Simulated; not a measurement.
With HSE06 (plane waves, PAW), CaF2 in the fluorite structure (Fm-3m) relaxes to a = 5.468 Å. Ca has 8 nearest neighbours from 2.37 Å (cubic); F has 4 nearest neighbours from 2.37 Å (tetrahedral).

The Kohn–Sham gap is 9.34 eV (indirect). The valence maximum lies at X and the conduction minimum at Γ.

An equation-of-state fit gives a bulk modulus of 83.3 GPa. Bader charges are Ca +1.72, F -0.86 e.

Measured, for comparison: gap (eV) 11.80 [indirect; temperature not stated; as given in E. Cadelano, G. Cappellini, The European Physical Journal B (2011), arXiv:1107.5962] against 9.34; a (Å) 5.466 [temperature not stated; as given in M. Råsander, M. A. Moram, The Journal of Chemical Physics (2015), arXiv:1505.02379] against 5.468; B₀ (GPa) 83.0 [temperature not stated; as given in On the Morphology of Group II Metal Fluoride Nanocrystals at Finite Temperature and Partial Pressure of HF, PMC6154342] against 83.3. The calculation is for a static lattice.

Symmetry was held in the HSE06 relaxation. The hybrid was solved on a coarse mesh, the path and, where they were found, the r²SCAN edge points; its band edges are the extreme levels among these.

Potentials: the earlier of the program's two PAW sets. The files were generated under PBE; for other functionals the program regenerates the frozen cores, and for LDA and PBEsol the local potential too.
